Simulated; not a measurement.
# SiN+ (singlet): the correlation ladder at distance Si1–N2 = 1.689 Å, 6-31G

Aim: climb from Hartree-Fock through coupled cluster and multireference methods for SiN+ (singlet) at one geometry and basis, and see what each rung misses.

Program: an electronic-structure code, Gaussian basis. Level of theory: 6-31G, core rule «outside noble gas», up to 6 orbitals frozen. These are calculated values, not measurements.

Plan: UHF; CCSD(T) on RHF; CCSD(T) on UHF; BCCD(T) on RHF; CISD; CCSDT(Q) on RHF; CCSDT(Q) on UHF; CISDTQ; CCSDTQ on RHF; CCSDTQ on UHF; CASSCF and MRCISD+Q, 2 electrons in 2 orbitals; CASSCF and NEVPT2, 2 electrons in 2 orbitals; CASSCF and MRCISD+Q, 8 electrons in 8 orbitals; CASSCF and NEVPT2, 8 electrons in 8 orbitals; Full CI.

23 further runs of the same task are left out: 3 for a known fault of the program, 16 that didn't finish, 4 set aside as unsound or not needed.

### Step 1. What is computed

The geometry derives from a PBE0/def2-TZVP stationary point (not a proven minimum). One bond is set to the value named and the two fragments are kept rigid.

2 atoms, charge 1, spin multiplicity 1.

Atoms are counted from 1 here; the program's logs count them from 0.

Bond lengths: Si1–N2 1.689 Å.

Coordinates:

```
Si    0.0000    0.0000    0.0000
N     0.0000    0.0000    1.6890
```

In the tables R marks a restricted determinant and U an unrestricted one; 'valence' is the active space of 8 electrons in 8 orbitals; 'pair' is the active space of 2 electrons in 2 orbitals; energies count from the table's Hartree-Fock row.

### Step 2. UHF

in.yaml

```yaml
crystal:
  periodic: [false, false, false]
  atoms:
    - {symbol: Si, position_ang: [0.000000, 0.000000, 0.000000]}
    - {symbol: N, position_ang: [0.000000, 0.000000, 1.689000]}
basis:
  gaussian: {orbitals: 6-31G}
total_charge: 1
magnetization: {spin_polarized: true, initial_magnetization: 0}
hamiltonian: {xc: hf}
output: {orbitals: {seedname: orbitals}}
```

The run is started by

```console
$ dft run in.yaml --threads 1 --pin off --events-out ev --progress --plain --max-ram 2393MiB
```

The program printed:

```text
Functional definition: HF
  name "HF"
  cite "Fock, Z. Phys. 61, 126 (1930) doi:10.1007/BF01340294"
  parent pbe
  exchange = exact_x
  correlation = 0
272 factors; integrals over basis functions are off by at most 1.1e-4 eV
mean field evaluation 1: about -9307.0086 eV, gradient 5.6e1 eV
mean field evaluation 2: about -9307.0797 eV, gradient 5.6e1 eV
mean field evaluation 4: about -9325.7004 eV, gradient 1.0e1 eV
mean field evaluation 8: about -9327.1109 eV, gradient 3.6e-1 eV
mean field evaluation 16: about -9327.1394 eV, gradient 9.8e-6 eV
mean field evaluation 32: about -9329.7254 eV, gradient 5.9e-1 eV
mean field evaluation 64: about -9327.7674 eV, gradient 2.7e0 eV
mean field evaluation 96: about -9323.1268 eV, gradient 2.1e1 eV
mean field evaluation 128: about -9329.7886 eV, gradient 2.1e-2 eV
mean field evaluation 160: about -9329.7316 eV, gradient 1.3e-1 eV
mean field evaluation 192: about -9328.7028 eV, gradient 3.2e0 eV
mean field evaluation 224: about -9329.7892 eV, gradient 2.5e-2 eV
mean field evaluation 256: about -9329.4135 eV, gradient 2.5e-1 eV
mean field evaluation 288: about -9328.6581 eV, gradient 2.7e0 eV
mean field evaluation 320: about -9329.7415 eV, gradient 7.8e-1 eV
mean field evaluation 352: about -9323.6578 eV, gradient 1.1e1 eV
mean field evaluation 384: about -9329.4749 eV, gradient 2.4e-1 eV
mean field evaluation 416: about -9327.1394 eV, gradient 1.3e-4 eV
mean field evaluation 448: about -9303.0322 eV, gradient 3.5e1 eV
mean field -9329.79149888 eV, -342.8635136239 hartree, gradient 2.7e-6 eV, S^2 1.090637; 11 other end points of the search recorded, 0 dependent functions left out
reference -9329.79149888 eV, -342.8635136239 hartree; 10, 10 occupied and 12, 12 virtual orbitals, 272 factors
Total energy: -9329.79149888 eV, -342.8635136239 hartree
```

Wall time 0.85 s (1 thread of Intel Xeon Platinum 8488C, shared host).

From the report: ⟨S²⟩ of the determinant 1.091 (pure singlet: 0.00). The determinant is far from a pure spin state, so its energy mixes those of several spin states (harmless only where they are near-degenerate, as at dissociation).

The unrestricted solution breaks the spin symmetry, so the restricted determinant is unstable here.

### Step 3. CCSD(T) on RHF

in.yaml: that of step 2 with these lines changed.

```diff
@@ -8,4 +8,3 @@
 total_charge: 1
-magnetization: {spin_polarized: true, initial_magnetization: 0}
-hamiltonian: {xc: hf}
-output: {orbitals: {seedname: orbitals}}
+magnetization: {spin_polarized: false}
+correlation: {method: ccsd_t, electrons: outside_noble_gas}
```

The command is unchanged.

The program printed, cut to the lines that bear on the results:

```text
Functional definition: HF
  name "HF"
  cite "Fock, Z. Phys. 61, 126 (1930) doi:10.1007/BF01340294"
  parent pbe
[...]
272 factors; integrals over basis functions are off by at most 1.1e-4 eV
[...]
mean field -9328.27354411 eV, -342.8077298151 hartree, gradient 1.5e-6 eV, S^2 0.000000; 10 other end points of the search recorded, 0 dependent functions left out; unrestricted orbitals would lower it
determinant -9328.27354411 eV, -342.8077298151 hartree, with singles and doubles -9331.99487309 eV, -342.9444861326 hartree
determinant -9327.13937691 eV, -342.7660499392 hartree, with singles and doubles -9332.92636093 eV, -342.9787176793 hartree
[...]
unrestricted determinant -9329.79149887 eV, -342.8635136237 hartree, S^2 1.0906
6 core orbitals not correlated: weight in the atoms' cores, before any rotation towards them, 1.000 or more for the frozen orbitals, at most 0.000 for the correlated occupied ones
reference -9327.13937691 eV, -342.7660499392 hartree; 4, 4 occupied and 12, 12 virtual orbitals, 272 factors
second order -4.56855713 eV of doubles, -0.00000000 eV of singles
cycle   1  -5.79392597 eV  change   -6.9e-3 eV  update   8.1e-3
[...]
cycle  11  -5.80795578 eV  change   -1.1e-6 eV  update   4.6e-6
perturbative correction -0.54575740 eV, -0.0200562147 hartree
Total energy: -9333.49309009 eV, -342.9995445919 hartree
```

Run time: 1.8 s. Hardware: 1 thread of Intel Xeon Platinum 8488C, shared host.

From the report: correlation -6.3537 eV; T1 0.121; largest double amplitude 0.19.

### Step 4. CCSD(T) on UHF

in.yaml: that of step 3 with these lines changed.

```diff
@@ -8,3 +8,3 @@
 total_charge: 1
-magnetization: {spin_polarized: false}
+magnetization: {spin_polarized: true, initial_magnetization: 0}
 correlation: {method: ccsd_t, electrons: outside_noble_gas}
```

The command is unchanged.

The program printed, cut to the lines that bear on the results:

```text
Functional definition: HF
  name "HF"
  cite "Fock, Z. Phys. 61, 126 (1930) doi:10.1007/BF01340294"
  parent pbe
[...]
272 factors; integrals over basis functions are off by at most 1.1e-4 eV
[...]
mean field -9329.79149888 eV, -342.8635136239 hartree, gradient 1.8e-6 eV, S^2 1.090635; 30 other end points of the search recorded, 0 dependent functions left out
determinant -9329.79149888 eV, -342.8635136239 hartree, with singles and doubles -9333.10747180 eV, -342.9853733812 hartree
determinant -9329.78677200 eV, -342.8633399145 hartree, with singles and doubles -9333.07715965 eV, -342.9842594302 hartree
determinant -9329.77634386 eV, -342.8629566874 hartree, with singles and doubles -9333.06288597 eV, -342.9837348822 hartree
determinant -9329.51314339 eV, -342.8532842485 hartree, with singles and doubles -9333.48277111 eV, -342.9991653765 hartree
determinant -9329.41443331 eV, -342.8496567200 hartree, with singles and doubles -9333.46504194 eV, -342.9985138414 hartree
[...]
determinant -9329.41443331 eV, -342.8496567200 hartree, with singles and doubles -9333.51954559 eV, -343.0005168137 hartree
determinant -9329.41092283 eV, -342.8495277121 hartree, with singles and doubles -9333.54685764 eV, -343.0015205128 hartree
6 core orbitals not correlated: weight in the atoms' cores, before any rotation towards them, 1.000 or more for the frozen orbitals, at most 0.000 for the correlated occupied ones
reference -9329.51314339 eV, -342.8532842485 hartree; 4, 4 occupied and 12, 12 virtual orbitals, 272 factors
second order -3.02224865 eV of doubles, -0.00000000 eV of singles
cycle   1  -4.06495330 eV  change   -4.0e-6 eV  update   3.9e-6
perturbative correction -0.30092935 eV, -0.0110589498 hartree
WARN: in the space of 8 natural orbitals, full CI finds another state of this spin 0.455 eV below this run's state, or below the method's energy where it doesn't find this run's state
WARN: the results are in doubt because among natural orbitals full CI differs from the method by +1.029 eV
Total energy: -9333.87902605 eV, -343.0137274769 hartree
In doubt: among natural orbitals full CI differs from the method by +1.029 eV
```

Wall time 5.5 s (1 thread of Intel Xeon Platinum 8488C, shared host).

From the report: ⟨S²⟩ of the determinant 1.033 (pure singlet: 0.00); correlation -4.3659 eV; T1 0.060; largest double amplitude 0.20. The determinant is far from a pure spin state, so its energy mixes those of several spin states (harmless only where they are near-degenerate, as at dissociation). Mind the lines of doubt at the end of the log.

### Step 5. BCCD(T) on RHF

in.yaml: that of step 4 with these lines changed.

```diff
@@ -8,3 +8,3 @@
 total_charge: 1
-magnetization: {spin_polarized: true, initial_magnetization: 0}
-correlation: {method: ccsd_t, electrons: outside_noble_gas}
+magnetization: {spin_polarized: false}
+correlation: {method: bccd_t, electrons: outside_noble_gas}
```

Launched as before.

The program printed, cut to the lines that bear on the results:

```text
Functional definition: HF
  name "HF"
  cite "Fock, Z. Phys. 61, 126 (1930) doi:10.1007/BF01340294"
  parent pbe
[...]
272 factors; integrals over basis functions are off by at most 1.1e-4 eV
[...]
mean field -9328.27354411 eV, -342.8077298151 hartree, gradient 1.5e-6 eV, S^2 0.000000; 10 other end points of the search recorded, 0 dependent functions left out; unrestricted orbitals would lower it
determinant -9328.27354411 eV, -342.8077298151 hartree, with singles and doubles -9331.99487309 eV, -342.9444861326 hartree
determinant -9327.13937691 eV, -342.7660499392 hartree, with singles and doubles -9332.92636093 eV, -342.9787176793 hartree
[...]
unrestricted determinant -9329.79149887 eV, -342.8635136237 hartree, S^2 1.0906
6 core orbitals not correlated: weight in the atoms' cores, before any rotation towards them, 1.000 or more for the frozen orbitals, at most 0.000 for the correlated occupied ones
reference -9327.13937691 eV, -342.7660499392 hartree; 4, 4 occupied and 12, 12 virtual orbitals, 272 factors
second order -4.56855713 eV of doubles, -0.00000000 eV of singles
cycle   1  -5.03014145 eV  change    7.6e-1 eV  update   1.3e-1
[...]
cycle  14  -5.58347289 eV  change    1.7e-6 eV  update   6.7e-6
perturbative correction -0.71608647 eV, -0.0263156925 hartree
WARN: the results are in doubt because among natural orbitals full CI differs from the method by -0.098 eV
Total energy: -9333.43893627 eV, -342.9975544757 hartree
In doubt: among natural orbitals full CI differs from the method by -0.098 eV
```

It took 2.1 s on 1 thread of Intel Xeon Platinum 8488C, shared host.

From the report: correlation -6.2996 eV; largest double amplitude 0.22. The program marks this result as in doubt; its last lines say why.

### Step 6. CISD

in.yaml: that of step 5 with these lines changed.

```diff
@@ -8,3 +8,2 @@
 total_charge: 1
-magnetization: {spin_polarized: false}
-correlation: {method: bccd_t, electrons: outside_noble_gas}
+correlation: {active_space: {ras: {orbitals: [4, 0, 12], electrons: 8, max_holes: 2, max_particles: 2}, fixed_orbitals: true}}
```

Launched as before.

The program printed:

```text
Functional definition: HF
  name "HF"
  cite "Fock, Z. Phys. 61, 126 (1930) doi:10.1007/BF01340294"
  parent pbe
  exchange = exact_x
  correlation = 0
272 factors; integrals over basis functions are off by at most 1.1e-4 eV
mean field evaluation 1: about -9307.0034 eV, gradient 7.9e1 eV
mean field evaluation 2: about -9307.0062 eV, gradient 7.9e1 eV
mean field evaluation 4: about -9325.7215 eV, gradient 1.5e1 eV
mean field evaluation 8: about -9327.1370 eV, gradient 4.9e-1 eV
mean field evaluation 16: about -9327.2556 eV, gradient 9.2e-1 eV
mean field evaluation 32: about -9327.1363 eV, gradient 7.8e-3 eV
mean field evaluation 64: about -9328.1697 eV, gradient 2.2e0 eV
mean field evaluation 96: about -9323.5004 eV, gradient 1.8e1 eV
mean field evaluation 128: about -9328.2735 eV, gradient 1.5e-6 eV
mean field -9328.27354411 eV, -342.8077298151 hartree, gradient 1.5e-6 eV, S^2 0.000000; 10 other end points of the search recorded, 0 dependent functions left out
reference -9328.27354411 eV, -342.8077298151 hartree; 10, 10 occupied and 12, 12 virtual orbitals, 272 factors
state -9331.74883049 eV, -342.9354442339 hartree
Total energy: -9331.74883049 eV, -342.9354442339 hartree
```

Wall time 0.54 s (1 thread of Intel Xeon Platinum 8488C, shared host).

From the report: 921 determinants.

### Step 7. CCSDT(Q) on RHF

in.yaml: that of step 6 with these lines changed.

```diff
@@ -8,2 +8,3 @@
 total_charge: 1
-correlation: {active_space: {ras: {orbitals: [4, 0, 12], electrons: 8, max_holes: 2, max_particles: 2}, fixed_orbitals: true}}
+magnetization: {spin_polarized: false}
+correlation: {method: ccsdt_q, electrons: outside_noble_gas}
```

Launched as before.

The program printed, cut to the lines that bear on the results:

```text
Functional definition: HF
  name "HF"
  cite "Fock, Z. Phys. 61, 126 (1930) doi:10.1007/BF01340294"
  parent pbe
[...]
459 factors; integrals over basis functions are off by at most 5.6e-8 eV
[...]
mean field -9328.27361111 eV, -342.8077322773 hartree, gradient 2.2e-6 eV, S^2 0.000000; 10 other end points of the search recorded, 0 dependent functions left out; unrestricted orbitals would lower it
determinant -9328.27361111 eV, -342.8077322773 hartree, with singles and doubles -9331.99496477 eV, -342.9444895020 hartree
determinant -9327.13946854 eV, -342.7660533066 hartree, with singles and doubles -9332.92646557 eV, -342.9787215250 hartree
[...]
unrestricted determinant -9329.79157856 eV, -342.8635165522 hartree, S^2 1.0907
6 core orbitals not correlated: weight in the atoms' cores, before any rotation towards them, 1.000 or more for the frozen orbitals, at most 0.000 for the correlated occupied ones
reference -9327.13946854 eV, -342.7660533066 hartree; 4, 4 occupied and 12, 12 virtual orbitals, 459 factors
second order -4.56860142 eV of doubles, -0.00000000 eV of singles
cycle   1  -4.36660152 eV  change    2.0e-1 eV  update   2.3e-1
[...]
cycle  23  -6.29345953 eV  change    1.5e-8 eV  update   1.4e-7
perturbative correction -0.14293320 eV, -0.0052526983 hartree
Total energy: -9333.57586127 eV, -343.0025863767 hartree
```

Run time: 1.7 s. Hardware: 1 thread of Intel Xeon Platinum 8488C, shared host.

From the report: correlation -6.4364 eV; T1 0.123; largest double amplitude 0.26.

### Step 8. CCSDT(Q) on UHF

in.yaml: that of step 7 with these lines changed.

```diff
@@ -8,3 +8,3 @@
 total_charge: 1
-magnetization: {spin_polarized: false}
+magnetization: {spin_polarized: true, initial_magnetization: 0}
 correlation: {method: ccsdt_q, electrons: outside_noble_gas}
```

The command is unchanged.

The program printed, cut to the lines that bear on the results:

```text
Functional definition: HF
  name "HF"
  cite "Fock, Z. Phys. 61, 126 (1930) doi:10.1007/BF01340294"
  parent pbe
[...]
459 factors; integrals over basis functions are off by at most 5.6e-8 eV
[...]
mean field -9329.79157856 eV, -342.8635165522 hartree, gradient 2.2e-6 eV, S^2 1.090647; 29 other end points of the search recorded, 0 dependent functions left out
determinant -9329.79157856 eV, -342.8635165522 hartree, with singles and doubles -9333.10758344 eV, -342.9853774840 hartree
determinant -9329.78685015 eV, -342.8633427864 hartree, with singles and doubles -9333.07726369 eV, -342.9842632538 hartree
determinant -9329.77641907 eV, -342.8629594514 hartree, with singles and doubles -9333.06297794 eV, -342.9837382620 hartree
determinant -9329.51322736 eV, -342.8532873343 hartree, with singles and doubles -9333.48286836 eV, -342.9991689502 hartree
determinant -9329.41451828 eV, -342.8496598425 hartree, with singles and doubles -9333.46513638 eV, -342.9985173122 hartree
[...]
determinant -9329.41451828 eV, -342.8496598425 hartree, with singles and doubles -9333.51964077 eV, -343.0005203114 hartree
determinant -9329.41100751 eV, -342.8495308241 hartree, with singles and doubles -9333.54695379 eV, -343.0015240464 hartree
6 core orbitals not correlated: weight in the atoms' cores, before any rotation towards them, 1.000 or more for the frozen orbitals, at most 0.000 for the correlated occupied ones
reference -9329.51322736 eV, -342.8532873343 hartree; 4, 4 occupied and 12, 12 virtual orbitals, 459 factors
second order -3.02227418 eV of doubles, -0.00000000 eV of singles
cycle   1  -3.27762866 eV  change   -2.6e-1 eV  update   1.3e-1
[...]
cycle  32  -4.65110400 eV  change    1.5e-7 eV  update   2.9e-7
perturbative correction -0.10818515 eV, -0.0039757308 hartree
WARN: in the space of 8 natural orbitals, full CI finds another state of this spin 0.473 eV below this run's state, or below the method's energy where it doesn't find this run's state
WARN: the results are in doubt because among natural orbitals full CI differs from the method by +1.321 eV
Total energy: -9334.27251650 eV, -343.0281879844 hartree
In doubt: among natural orbitals full CI differs from the method by +1.321 eV
```

It took 8.5 s on 1 thread of Intel Xeon Platinum 8488C, shared host.

From the report: ⟨S²⟩ of the determinant 1.033 (pure singlet: 0.00); correlation -4.7593 eV; T1 0.051; largest double amplitude 0.61. The determinant is far from a pure spin state, so its energy mixes those of several spin states (harmless only where they are near-degenerate, as at dissociation). The program marks this result as in doubt; its last lines say why.

### Step 9. CISDTQ

in.yaml: that of step 8 with these lines changed.

```diff
@@ -8,3 +8,2 @@
 total_charge: 1
-magnetization: {spin_polarized: true, initial_magnetization: 0}
-correlation: {method: ccsdt_q, electrons: outside_noble_gas}
+correlation: {active_space: {ras: {orbitals: [4, 0, 12], electrons: 8, max_holes: 4, max_particles: 4}, fixed_orbitals: true}}
```

Same command.

The program printed:

```text
Functional definition: HF
  name "HF"
  cite "Fock, Z. Phys. 61, 126 (1930) doi:10.1007/BF01340294"
  parent pbe
  exchange = exact_x
  correlation = 0
272 factors; integrals over basis functions are off by at most 1.1e-4 eV
mean field evaluation 1: about -9307.0034 eV, gradient 7.9e1 eV
mean field evaluation 2: about -9307.0062 eV, gradient 7.9e1 eV
mean field evaluation 4: about -9325.7215 eV, gradient 1.5e1 eV
mean field evaluation 8: about -9327.1370 eV, gradient 4.9e-1 eV
mean field evaluation 16: about -9327.2556 eV, gradient 9.2e-1 eV
mean field evaluation 32: about -9327.1363 eV, gradient 7.8e-3 eV
mean field evaluation 64: about -9328.1697 eV, gradient 2.2e0 eV
mean field evaluation 96: about -9323.5004 eV, gradient 1.8e1 eV
mean field evaluation 128: about -9328.2735 eV, gradient 1.5e-6 eV
mean field -9328.27354411 eV, -342.8077298151 hartree, gradient 1.5e-6 eV, S^2 0.000000; 10 other end points of the search recorded, 0 dependent functions left out
reference -9328.27354411 eV, -342.8077298151 hartree; 10, 10 occupied and 12, 12 virtual orbitals, 272 factors
state -9333.28810737 eV, -342.9920116160 hartree
Total energy: -9333.28810737 eV, -342.9920116160 hartree
```

Wall time 1.4 s (1 thread of Intel Xeon Platinum 8488C, shared host).

From the report: 71,167 determinants.

### Step 10. CCSDTQ on RHF

in.yaml: that of step 9 with these lines changed.

```diff
@@ -8,2 +8,3 @@
 total_charge: 1
-correlation: {active_space: {ras: {orbitals: [4, 0, 12], electrons: 8, max_holes: 4, max_particles: 4}, fixed_orbitals: true}}
+magnetization: {spin_polarized: false}
+correlation: {method: ccsdtq, electrons: outside_noble_gas}
```

The command is unchanged.

The program printed, cut to the lines that bear on the results:

```text
Functional definition: HF
  name "HF"
  cite "Fock, Z. Phys. 61, 126 (1930) doi:10.1007/BF01340294"
  parent pbe
[...]
459 factors; integrals over basis functions are off by at most 5.6e-8 eV
[...]
mean field -9328.27361111 eV, -342.8077322773 hartree, gradient 2.2e-6 eV, S^2 0.000000; 10 other end points of the search recorded, 0 dependent functions left out; unrestricted orbitals would lower it
determinant -9328.27361111 eV, -342.8077322773 hartree, with singles and doubles -9331.99496477 eV, -342.9444895020 hartree
determinant -9327.13946854 eV, -342.7660533066 hartree, with singles and doubles -9332.92646557 eV, -342.9787215250 hartree
[...]
unrestricted determinant -9329.79157856 eV, -342.8635165522 hartree, S^2 1.0907
6 core orbitals not correlated: weight in the atoms' cores, before any rotation towards them, 1.000 or more for the frozen orbitals, at most 0.000 for the correlated occupied ones
reference -9327.13946854 eV, -342.7660533066 hartree; 4, 4 occupied and 12, 12 virtual orbitals, 459 factors
second order -4.56860142 eV of doubles, -0.00000000 eV of singles
cycle   1  -4.36659882 eV  change    2.0e-1 eV  update   2.3e-1
[...]
cycle  26  -6.34032251 eV  change   -1.0e-7 eV  update   7.6e-7
Total energy: -9333.47979105 eV, -342.9990558612 hartree
```

Wall time 7 s (1 thread of Intel Xeon Platinum 8488C, shared host).

From the report: correlation -6.3403 eV; T1 0.122; largest double amplitude 0.27.

(Part 1 of 2 ends here.)
